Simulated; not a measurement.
For 2H MoSe2, PBE (PAW) gives:

```
Quantity                                Value
-----------------------------  --------------
lattice constant a                    3.321 Å
c axis length                        15.036 Å
band gap at the measured cell         0.82 eV
enthalpy of formation          -0.684 eV/atom
```

Question: What does HSE06 (PAW) give for the same quantities?

Answer: 
- lattice constant a: 3.282 Å (falls by 1.2 %)
- lattice parameter c: 14.597 Å (drops by 2.9 %)
- band gap at the measured cell: 1.31 eV (goes up by 0.49 eV)
- formation enthalpy: -0.761 eV/atom (moves by -0.077 eV/atom)

For comparison: lattice constant a 3.289 Å (measured, 300 K, no zero-point or thermal correction; as tabulated in arXiv:1605.07067); lattice parameter c 12.927 Å (measured, 300 K, not corrected to a static lattice; as tabulated in arXiv:1605.07067); band gap 1.09 eV (measured, room temperature, no zero-point or thermal correction, bulk 2H; as tabulated in Bastos et al. (2019), arXiv:1903.08112).

Changes are worked out from the printed values.

Unless a cell is named, each level is at its own relaxed cell (PBE 23.93, HSE06 22.69 Å³/atom). The layer spacing is very soft, and the two levels ran at different settings (PBE 520 eV and 12×12×4 k-points, HSE06 460 eV and 9×9×2), so part of the change in c may be numerical.

Levels without +SOC have no spin–orbit coupling; where heavier elements are present it shifts gaps, mostly down, and can invert bands. Density-functional gaps are differences of (generalised) Kohn–Sham levels.

Caveats: trigonal selenium, which serves as a reference, relaxed to a cell well above its measured volume (PBE, HSE06); the cell comes from a level without a dispersion term, which matters for the spacing of layers, chains or molecules (PBE, HSE06). The program's density-functional and Hartree–Fock values are scalar-relativistic unless marked +SOC, with PAW data made under PBE.
